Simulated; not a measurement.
## Computed properties of ZrS2

ZrS2:
```xyz
3
Lattice="3.6855 0.0000 0.0000 -1.8428 3.1917 0.0000 0.0000 0.0000 6.7628" Properties=species:S:1:pos:R:3 pbc="T T T"
Zr     0.0000     0.0000     0.0000
S      0.0000     2.1278     1.4482
S      1.8428     1.0639     5.3147
```

Space group P-3m1 (No. 164), CdI2 type; conventional cell a = 3.686 Å, b = 3.686 Å, c = 6.763 Å, α = 90.00°, β = 90.00°, γ = 120.00°.

Method: DFT-PBE with PAW potentials. Geometry: relaxed at this level of theory. Other levels are named where they apply.

Cell and energy:

* **Volume per atom**: 26.52 Å³
* **Density**: 3.24 g/cm³
* **Formation energy from the elements (no fitted shifts)**: -1566 meV/atom

Electronic structure:

Band gap: 1.14 eV (indirect)
Valence-band maximum: at Γ
Conduction-band minimum: at L (3 equivalent valleys)
Smallest direct gap on the standard path: 1.69 eV
Electron effective mass: 0.30, 1.5, 3.5 mₑ (principal values)
Hole effective mass, band 1 of 2 at the edge: 0.43 along x, 15 along z (mₑ)
Hole effective mass, band 2 of 2 at the edge: 0.19 along x, 15 along z (mₑ)

Measured values beside these (the calculation is for a static lattice, so differences also hold thermal and zero-point effects unless the basis says static lattice):

| quantity | measured | PBE | basis and source |
|---|---|---|---|
| gap (eV) | 1.70 | 1.14 (no spin–orbit coupling) | fundamental, indirect; temperature not stated; as given in Miłosz Rybak, Tomasz Woźniak, Magdalena Birowska et al., Nanomaterials (2022), arXiv:2210.12074 |
| a (Å) | 3.662 | 3.686 | temperature not stated; as given in Torbjörn Björkman, The Journal of Chemical Physics (2014), arXiv:1406.2436 |
| c (Å) | 5.805 | 6.763 (so far off that another phase or state, or a fault of the measured value, is possible) | temperature not stated; as given in Torbjörn Björkman, The Journal of Chemical Physics (2014), arXiv:1406.2436 |
| ΔH_f (eV/atom) | -1.96 | -1.57 | room temperature; 298 K; as given in Yubo Zhang, Daniil A. Kitchaev, Julia Yang et al., npj Computational Materials (2018), doi:10.1038/s41524-018-0065-z |

The cell was relaxed with PBE under the symmetry of its start. The run is not spin-polarised. The volume lies over 15 % above that of the usual cell of this phase: another minimum, or an error of the functional. A crystal of weakly bound layers computed without a dispersion correction: the cell and the soft elastic constants depend strongly on that. The references are the lowest solids computed at this level, not always the standard phases. Spin–orbit coupling is left out wherever it is not named.

Potentials: the later of the program's two PAW sets.
